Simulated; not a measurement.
# BSi (doublet): one geometry, many settings at distance Si1–B2 = 1.542 Å, part 2 of 2

Gaussian basis; the settings change from run to run. The steps go on from the part before.

## 3. BCCD(T)/def2-mTZVP

in.yaml reads:

```yaml
crystal:
  periodic: [false, false, false]
  atoms:
    - {symbol: Si, position_ang: [0.000000, 0.000000, 0.000000]}
    - {symbol: B, position_ang: [0.000000, 0.000000, 1.542000]}
basis:
  gaussian: {orbitals: def2-mTZVP}
magnetization: {spin_polarized: true, initial_magnetization: 1}
hamiltonian: {xc: {name: r2SCAN}}
correlation: {method: bccd_t, electrons: outside_noble_gas, diis_vectors: 2}
output: {forces: true}
```

Started as:

```console
$ dft run in.yaml --threads 1 --pin off --events-out ev --progress --plain --max-ram 2393MiB
```

What it wrote:

```text
Functional definition: r2SCAN
  name "r2SCAN"
  cite "Furness, Kaplan, Ning, Perdew & Sun, J. Phys. Chem. Lett. 11, 8208 (2020) doi:10.1021/acs.jpclett.0c02405"
  cite "Furness, Kaplan, Ning, Perdew & Sun, J. Phys. Chem. Lett. 11, 9248 (2020) doi:10.1021/acs.jpclett.0c03077"
  parent r2scan
  parameter k0 = 0.174
  parameter k1 = 0.065
  parameter a1 = 4.9479
  exchange = r2scan_x(k0 = k0, k1 = k1, a1 = a1)
  correlation = r2scan_c
356 factors; integrals over basis functions are off by at most 1.0e-3 eV
mean field evaluation 1: about -8541.7230 eV, gradient 2.1e1 eV
mean field evaluation 2: about -8541.7195 eV, gradient 2.1e1 eV
mean field evaluation 4: about -8539.6296 eV, gradient 2.4e1 eV
mean field evaluation 8: about -8544.9347 eV, gradient 2.8e-1 eV
mean field evaluation 16: about -8545.0099 eV, gradient 1.4e-1 eV
mean field evaluation 32: about -8545.0791 eV, gradient 2.6e-6 eV
mean field evaluation 64: about -8544.8419 eV, gradient 2.7e0 eV
mean field evaluation 96: about -8544.4898 eV, gradient 4.9e0 eV
mean field evaluation 128: about -8543.8134 eV, gradient 9.8e-1 eV
mean field evaluation 160: about -8545.0790 eV, gradient 1.8e-1 eV
mean field evaluation 192: about -8544.7494 eV, gradient 2.6e-3 eV
mean field evaluation 224: about -8545.0111 eV, gradient 8.1e-3 eV
mean field -8545.07905271 eV, -314.0258631245 hartree, gradient 2.8e-6 eV, S^2 1.374123; 17 other end points of the search recorded, 0 dependent functions left out
6 core orbitals not correlated: weight in the atoms' cores, before any rotation towards them, 1.000 or more for the frozen orbitals, at most 0.000 for the correlated occupied ones
reference -8526.57503925 eV, -313.3458531724 hartree; 4, 3 occupied and 31, 32 virtual orbitals, 356 factors
second order -3.58286498 eV of doubles, -0.15883476 eV of singles
cycle   1  -3.95279558 eV  change   -2.1e-1 eV  update   8.9e-2
cycle   2  -4.15572238 eV  change   -2.0e-1 eV  update   4.1e-2
cycle   3  -4.25255640 eV  change   -9.7e-2 eV  update   3.0e-2
cycle   4  -4.27626283 eV  change   -2.4e-2 eV  update   1.9e-2
cycle   5  -4.29972676 eV  change   -2.3e-2 eV  update   1.4e-2
cycle   6  -4.30060371 eV  change   -8.8e-4 eV  update   1.1e-2
cycle   7  -4.29842587 eV  change    2.2e-3 eV  update   8.6e-3
cycle   8  -4.29963178 eV  change   -1.2e-3 eV  update   7.0e-3
cycle   9  -4.29850748 eV  change    1.1e-3 eV  update   6.2e-3
cycle  10  -4.30010709 eV  change   -1.6e-3 eV  update   5.6e-3
cycle  11  -4.29969398 eV  change    4.1e-4 eV  update   5.0e-3
cycle  12  -4.29933290 eV  change    3.6e-4 eV  update   4.5e-3
cycle  13  -4.29800347 eV  change    1.3e-3 eV  update   3.9e-3
cycle  14  -4.29688679 eV  change    1.1e-3 eV  update   3.5e-3
cycle  15  -4.29290205 eV  change    4.0e-3 eV  update   3.2e-3
cycle  16  -4.29133718 eV  change    1.6e-3 eV  update   2.8e-3
cycle  17  -4.28980348 eV  change    1.5e-3 eV  update   2.6e-3
cycle  18  -4.28779943 eV  change    2.0e-3 eV  update   2.4e-3
cycle  19  -4.28660741 eV  change    1.2e-3 eV  update   2.2e-3
cycle  20  -4.28599019 eV  change    6.2e-4 eV  update   2.0e-3
cycle  21  -4.28256031 eV  change    3.4e-3 eV  update   1.9e-3
cycle  22  -4.28433282 eV  change   -1.8e-3 eV  update   1.5e-3
cycle  23  -4.28782995 eV  change   -3.5e-3 eV  update   1.3e-3
cycle  24  -4.28085389 eV  change    7.0e-3 eV  update   1.4e-3
cycle  25  -4.28156416 eV  change   -7.1e-4 eV  update   8.8e-4
cycle  26  -4.28075183 eV  change    8.1e-4 eV  update   7.4e-4
cycle  27  -4.27993652 eV  change    8.2e-4 eV  update   6.8e-4
cycle  28  -4.28002779 eV  change   -9.1e-5 eV  update   4.1e-4
cycle  29  -4.28000320 eV  change    2.5e-5 eV  update   3.7e-4
cycle  30  -4.28012459 eV  change   -1.2e-4 eV  update   3.5e-4
cycle  31  -4.28000880 eV  change    1.2e-4 eV  update   3.2e-4
cycle  32  -4.27979122 eV  change    2.2e-4 eV  update   3.0e-4
cycle  33  -4.27952369 eV  change    2.7e-4 eV  update   2.8e-4
cycle  34  -4.27936648 eV  change    1.6e-4 eV  update   2.7e-4
cycle  35  -4.27922644 eV  change    1.4e-4 eV  update   2.6e-4
cycle  36  -4.27900419 eV  change    2.2e-4 eV  update   2.5e-4
cycle  37  -4.27890709 eV  change    9.7e-5 eV  update   2.5e-4
cycle  38  -4.27859689 eV  change    3.1e-4 eV  update   2.4e-4
cycle  39  -4.27842138 eV  change    1.8e-4 eV  update   2.3e-4
cycle  40  -4.27823013 eV  change    1.9e-4 eV  update   2.2e-4
cycle  41  -4.27790481 eV  change    3.3e-4 eV  update   2.1e-4
cycle  42  -4.27775763 eV  change    1.5e-4 eV  update   1.8e-4
cycle  43  -4.27730212 eV  change    4.6e-4 eV  update   1.8e-4
cycle  44  -4.27736482 eV  change   -6.3e-5 eV  update   1.3e-4
cycle  45  -4.27740876 eV  change   -4.4e-5 eV  update   1.2e-4
cycle  46  -4.27739128 eV  change    1.7e-5 eV  update   1.1e-4
cycle  47  -4.27740898 eV  change   -1.8e-5 eV  update   1.0e-4
cycle  48  -4.27741642 eV  change   -7.4e-6 eV  update   9.5e-5
cycle  49  -4.27741616 eV  change    2.6e-7 eV  update   8.8e-5
cycle  50  -4.27742096 eV  change   -4.8e-6 eV  update   8.7e-5
cycle  51  -4.27741100 eV  change    1.0e-5 eV  update   8.6e-5
cycle  52  -4.27740257 eV  change    8.4e-6 eV  update   8.5e-5
cycle  53  -4.27738252 eV  change    2.0e-5 eV  update   8.3e-5
cycle  54  -4.27737621 eV  change    6.3e-6 eV  update   8.2e-5
cycle  55  -4.27735099 eV  change    2.5e-5 eV  update   8.2e-5
cycle  56  -4.27733512 eV  change    1.6e-5 eV  update   8.1e-5
cycle  57  -4.27730954 eV  change    2.6e-5 eV  update   8.0e-5
cycle  58  -4.27727677 eV  change    3.3e-5 eV  update   8.0e-5
cycle  59  -4.27720155 eV  change    7.5e-5 eV  update   7.8e-5
cycle  60  -4.27714883 eV  change    5.3e-5 eV  update   7.6e-5
cycle  61  -4.27698975 eV  change    1.6e-4 eV  update   7.4e-5
cycle  62  -4.27687455 eV  change    1.2e-4 eV  update   6.8e-5
cycle  63  -4.27675720 eV  change    1.2e-4 eV  update   6.5e-5
cycle  64  -4.27657233 eV  change    1.8e-4 eV  update   6.1e-5
cycle  65  -4.27636201 eV  change    2.1e-4 eV  update   5.3e-5
cycle  66  -4.27628349 eV  change    7.9e-5 eV  update   4.9e-5
cycle  67  -4.27610593 eV  change    1.8e-4 eV  update   4.5e-5
cycle  68  -4.27598237 eV  change    1.2e-4 eV  update   4.0e-5
cycle  69  -4.27585924 eV  change    1.2e-4 eV  update   3.4e-5
cycle  70  -4.27577899 eV  change    8.0e-5 eV  update   3.1e-5
cycle  71  -4.27571533 eV  change    6.4e-5 eV  update   2.8e-5
cycle  72  -4.27569678 eV  change    1.9e-5 eV  update   2.7e-5
cycle  73  -4.27568032 eV  change    1.6e-5 eV  update   2.6e-5
cycle  74  -4.27566047 eV  change    2.0e-5 eV  update   2.5e-5
cycle  75  -4.27565178 eV  change    8.7e-6 eV  update   2.4e-5
cycle  76  -4.27565639 eV  change   -4.6e-6 eV  update   2.3e-5
cycle  77  -4.27565650 eV  change   -1.1e-7 eV  update   2.3e-5
cycle  78  -4.27566289 eV  change   -6.4e-6 eV  update   2.2e-5
cycle  79  -4.27566380 eV  change   -9.1e-7 eV  update   2.2e-5
cycle  80  -4.27566716 eV  change   -3.4e-6 eV  update   2.2e-5
cycle  81  -4.27567637 eV  change   -9.2e-6 eV  update   2.1e-5
cycle  82  -4.27568375 eV  change   -7.4e-6 eV  update   2.1e-5
cycle  83  -4.27568533 eV  change   -1.6e-6 eV  update   2.1e-5
cycle  84  -4.27567892 eV  change    6.4e-6 eV  update   2.1e-5
cycle  85  -4.27567841 eV  change    5.1e-7 eV  update   2.1e-5
cycle  86  -4.27568721 eV  change   -8.8e-6 eV  update   2.1e-5
cycle  87  -4.27568531 eV  change    1.9e-6 eV  update   2.1e-5
cycle  88  -4.27568265 eV  change    2.7e-6 eV  update   2.1e-5
cycle  89  -4.27568319 eV  change   -5.4e-7 eV  update   2.1e-5
cycle  90  -4.27568705 eV  change   -3.9e-6 eV  update   2.1e-5
cycle  91  -4.27568641 eV  change    6.4e-7 eV  update   2.1e-5
cycle  92  -4.27569369 eV  change   -7.3e-6 eV  update   2.0e-5
cycle  93  -4.27572143 eV  change   -2.8e-5 eV  update   2.0e-5
cycle  94  -4.27574049 eV  change   -1.9e-5 eV  update   1.9e-5
cycle  95  -4.27576456 eV  change   -2.4e-5 eV  update   1.9e-5
cycle  96  -4.27583016 eV  change   -6.6e-5 eV  update   1.8e-5
cycle  97  -4.27587342 eV  change   -4.3e-5 eV  update   1.7e-5
cycle  98  -4.27589567 eV  change   -2.2e-5 eV  update   1.6e-5
cycle  99  -4.27596434 eV  change   -6.9e-5 eV  update   1.6e-5
cycle 100  -4.27602141 eV  change   -5.7e-5 eV  update   1.4e-5
cycle 101  -4.27604583 eV  change   -2.4e-5 eV  update   1.3e-5
cycle 102  -4.27611438 eV  change   -6.9e-5 eV  update   1.2e-5
cycle 103  -4.27615156 eV  change   -3.7e-5 eV  update   1.1e-5
cycle 104  -4.27615271 eV  change   -1.1e-6 eV  update   9.9e-6
cycle 105  -4.27617527 eV  change   -2.3e-5 eV  update   9.1e-6
cycle 106  -4.27618726 eV  change   -1.2e-5 eV  update   7.7e-6
cycle 107  -4.27618575 eV  change    1.5e-6 eV  update   7.3e-6
cycle 108  -4.27618762 eV  change   -1.9e-6 eV  update   7.1e-6
cycle 109  -4.27618113 eV  change    6.5e-6 eV  update   6.6e-6
cycle 110  -4.27617734 eV  change    3.8e-6 eV  update   5.9e-6
cycle 111  -4.27617384 eV  change    3.5e-6 eV  update   5.7e-6
cycle 112  -4.27616960 eV  change    4.2e-6 eV  update   5.5e-6
cycle 113  -4.27616538 eV  change    4.2e-6 eV  update   5.4e-6
cycle 114  -4.27616697 eV  change   -1.6e-6 eV  update   5.4e-6
cycle 115  -4.27617075 eV  change   -3.8e-6 eV  update   5.3e-6
cycle 116  -4.27617049 eV  change    2.7e-7 eV  update   5.4e-6
cycle 117  -4.27616705 eV  change    3.4e-6 eV  update   5.4e-6
cycle 118  -4.27616865 eV  change   -1.6e-6 eV  update   5.4e-6
cycle 119  -4.27617058 eV  change   -1.9e-6 eV  update   5.4e-6
cycle 120  -4.27616990 eV  change    6.9e-7 eV  update   5.4e-6
cycle 121  -4.27616619 eV  change    3.7e-6 eV  update   5.3e-6
cycle 122  -4.27616583 eV  change    3.6e-7 eV  update   5.3e-6
cycle 123  -4.27616206 eV  change    3.8e-6 eV  update   5.3e-6
cycle 124  -4.27614525 eV  change    1.7e-5 eV  update   5.2e-6
cycle 125  -4.27614530 eV  change   -5.3e-8 eV  update   5.0e-6
cycle 126  -4.27614233 eV  change    3.0e-6 eV  update   4.8e-6
cycle 127  -4.27612222 eV  change    2.0e-5 eV  update   4.6e-6
cycle 128  -4.27611282 eV  change    9.4e-6 eV  update   4.1e-6
cycle 129  -4.27609853 eV  change    1.4e-5 eV  update   3.9e-6
cycle 130  -4.27609764 eV  change    8.9e-7 eV  update   3.5e-6
cycle 131  -4.27607988 eV  change    1.8e-5 eV  update   3.1e-6
cycle 132  -4.27607336 eV  change    6.5e-6 eV  update   1.9e-6
cycle 133  -4.27607463 eV  change   -1.3e-6 eV  update   1.4e-6
cycle 134  -4.27607442 eV  change    2.0e-7 eV  update   8.9e-7
cycle 135  -4.27607484 eV  change   -4.1e-7 eV  update   5.8e-7
cycle 136  -4.27607493 eV  change   -9.1e-8 eV  update   4.2e-7
cycle 137  -4.27607505 eV  change   -1.2e-7 eV  update   3.4e-7
cycle 138  -4.27607506 eV  change   -1.2e-8 eV  update   3.0e-7
cycle 139  -4.27607494 eV  change    1.2e-7 eV  update   2.5e-7
cycle 140  -4.27607469 eV  change    2.5e-7 eV  update   2.2e-7
cycle 141  -4.27607500 eV  change   -3.1e-7 eV  update   1.7e-7
perturbative correction -0.37137317 eV, -0.0136477123 hartree
the calculation of the forces begins
Total energy: -8531.22248742 eV, -313.5166437424 hartree
Atom 0 at     0.000000     0.000000     0.000000 Å, force    -0.000000     0.000000   -11.401200 eV/Å
Atom 1 at     0.000000     0.000000     1.542000 Å, force     0.000000    -0.000000    11.401200 eV/Å
Dipole moment:    -0.000000    -0.011540    -0.139912 e Å
```

Wall time 24 s (1 thread of Arm Neoverse V1, shared host).

From the report: ⟨S²⟩ of the determinant 1.374 (pure doublet: 0.75); correlation -4.6474 eV; largest double amplitude 0.16. The determinant is far from a pure spin state, so its energy mixes those of several spin states (harmless only where they are near-degenerate, as at dissociation).

## 4. CCSDT(Q)/B/6-31G*

in.yaml reads:

```yaml
crystal:
  periodic: [false, false, false]
  atoms:
    - {symbol: Si, position_ang: [0.000000, 0.000000, 0.000000]}
    - {symbol: B, position_ang: [0.000000, 0.000000, 1.542000]}
basis:
  gaussian: {orbitals: "6-31G*"}
magnetization: {spin_polarized: false, initial_magnetization: 1}
hamiltonian: {xc: {name: PBE}}
correlation: {method: ccsdt_q_b, electrons: outside_noble_gas}
accuracy: high
scf: {lower_state_search: light}
output: {forces: true}
```

Same command.

What it wrote:

```text
Functional definition: PBE
  name "PBE"
  cite "Perdew, Burke & Ernzerhof, Phys. Rev. Lett. 77, 3865 (1996) doi:10.1103/PhysRevLett.77.3865"
  parent pbe
  parameter kappa = 0.804
  parameter beta = 0.06672455060314922
  exchange = pbe_x(kappa = kappa, mu = beta*pi^2/3)
  correlation = pbe_c(beta = beta)
595 factors; integrals over basis functions are off by at most 2.9e-9 eV
mean field evaluation 1: about -8538.1950 eV, gradient 2.3e1 eV
mean field evaluation 2: about -8538.1902 eV, gradient 2.3e1 eV
mean field evaluation 4: about -8534.8313 eV, gradient 3.4e1 eV
mean field evaluation 8: about -8540.4040 eV, gradient 2.2e0 eV
mean field evaluation 16: about -8540.4313 eV, gradient 5.0e-5 eV
mean field evaluation 32: about -8540.3916 eV, gradient 2.6e0 eV
mean field evaluation 64: about -8539.0562 eV, gradient 3.3e-4 eV
mean field evaluation 96: about -8539.2665 eV, gradient 1.3e0 eV
mean field -8540.43125752 eV, -313.8550598018 hartree, gradient 2.3e-8 eV, S^2 0.750000; 8 other end points of the search recorded, 0 dependent functions left out
mean field evaluation 128: about -8525.1272 eV, gradient 5.2e0 eV
unrestricted determinant -8526.20084206 eV, -313.3321016792 hartree, S^2 1.7099
6 core orbitals not correlated: weight in the atoms' cores, before any rotation towards them, 1.000 or more for the frozen orbitals, at most 0.000 for the correlated occupied ones
reference -8525.10202254 eV, -313.2917208065 hartree; 4, 3 occupied and 24, 25 virtual orbitals, 595 factors
second order -4.55091045 eV of doubles, -0.27391854 eV of singles
cycle   1  -4.62663528 eV  change    1.9e-1 eV  update   1.6e-1
cycle   2  -5.08527282 eV  change   -4.6e-1 eV  update   1.2e-1
cycle   3  -5.45607565 eV  change   -3.7e-1 eV  update   3.7e-2
cycle   4  -5.47366093 eV  change   -1.8e-2 eV  update   1.9e-2
cycle   5  -5.46632753 eV  change    7.3e-3 eV  update   1.2e-2
cycle   6  -5.47833682 eV  change   -1.2e-2 eV  update   4.0e-3
cycle   7  -5.47874898 eV  change   -4.1e-4 eV  update   2.1e-3
cycle   8  -5.47804420 eV  change    7.0e-4 eV  update   1.2e-3
cycle   9  -5.47984942 eV  change   -1.8e-3 eV  update   5.9e-4
cycle  10  -5.47886490 eV  change    9.8e-4 eV  update   3.4e-4
cycle  11  -5.47931646 eV  change   -4.5e-4 eV  update   1.9e-4
cycle  12  -5.47932597 eV  change   -9.5e-6 eV  update   1.0e-4
cycle  13  -5.47945645 eV  change   -1.3e-4 eV  update   5.3e-5
cycle  14  -5.47944022 eV  change    1.6e-5 eV  update   2.1e-5
cycle  15  -5.47943333 eV  change    6.9e-6 eV  update   1.1e-5
cycle  16  -5.47942145 eV  change    1.2e-5 eV  update   6.7e-6
cycle  17  -5.47942649 eV  change   -5.0e-6 eV  update   4.3e-6
cycle  18  -5.47942745 eV  change   -9.6e-7 eV  update   2.9e-6
cycle  19  -5.47942628 eV  change    1.2e-6 eV  update   2.1e-6
cycle  20  -5.47942717 eV  change   -9.0e-7 eV  update   1.5e-6
cycle  21  -5.47942495 eV  change    2.2e-6 eV  update   1.0e-6
cycle  22  -5.47942532 eV  change   -3.7e-7 eV  update   6.7e-7
cycle  23  -5.47942539 eV  change   -7.8e-8 eV  update   4.3e-7
cycle  24  -5.47942590 eV  change   -5.0e-7 eV  update   2.6e-7
cycle  25  -5.47942592 eV  change   -2.5e-8 eV  update   1.5e-7
cycle  26  -5.47942590 eV  change    2.3e-8 eV  update   9.0e-8
cycle  27  -5.47942589 eV  change    5.9e-9 eV  update   6.5e-8
cycle  28  -5.47942593 eV  change   -3.5e-8 eV  update   4.6e-8
cycle  29  -5.47942591 eV  change    2.3e-8 eV  update   2.6e-8
cycle  30  -5.47942590 eV  change    1.6e-9 eV  update   1.5e-8
cycle  31  -5.47942591 eV  change   -4.6e-9 eV  update   8.4e-9
cycle  32  -5.47942591 eV  change    2.3e-9 eV  update   4.1e-9
cycle  33  -5.47942591 eV  change  -6.9e-10 eV  update   2.0e-9
cycle  34  -5.47942591 eV  change    1.1e-9 eV  update   1.1e-9
cycle  35  -5.47942591 eV  change   1.1e-12 eV  update  6.5e-10
perturbative correction -0.03841714 eV, -0.0014118039 hartree
the calculation of the forces begins
Total energy: -8530.61986558 eV, -313.4944977983 hartree
Atom 0 at     0.000000     0.000000     0.000000 Å, force    -0.000000    -0.000000   -12.389515 eV/Å
Atom 1 at     0.000000     0.000000     1.542000 Å, force    -0.000000    -0.000000    12.389515 eV/Å
Dipole moment:    -0.000000     0.000000    -0.069303 e Å
```

It took 48 s on 1 thread of Arm Neoverse V1, shared host; peak memory 0.59 GiB.

From the report: correlation -5.5178 eV; T1 0.015; largest double amplitude 0.22. The orbitals are Kohn-Sham ones, so correlation energy and T1 don't compare with those on Hartree-Fock orbitals.

## 5. All runs side by side

```
                                  level         correlated  functions  energy (eV)  time
                 CCSD(T) on UHF/cc-pVDZ                all         32   -8531.3811  17 s
BCCD(T)/def2-mTZVP (on r2SCAN orbitals)  outside noble gas         41   -8531.2225  24 s
    CCSDT(Q)/B/6-31G* (on PBE orbitals)  outside noble gas         34   -8530.6199  48 s
```

## 6. What came out

This closing draws on all 2 parts.

| quantity | value |
| --- | --- |
| runs | 3 |
| quickest | CCSD(T) on UHF/cc-pVDZ, 17 s |
| slowest | CCSDT(Q)/B/6-31G* (on PBE orbitals), 48 s |

Total energies in different bases, with other cores or another treatment of relativity can't be set against each other. CCSDT(Q)/B/6-31G* (on PBE orbitals) took 3 times as long as CCSD(T) on UHF/cc-pVDZ; the jobs differ in more than the method.
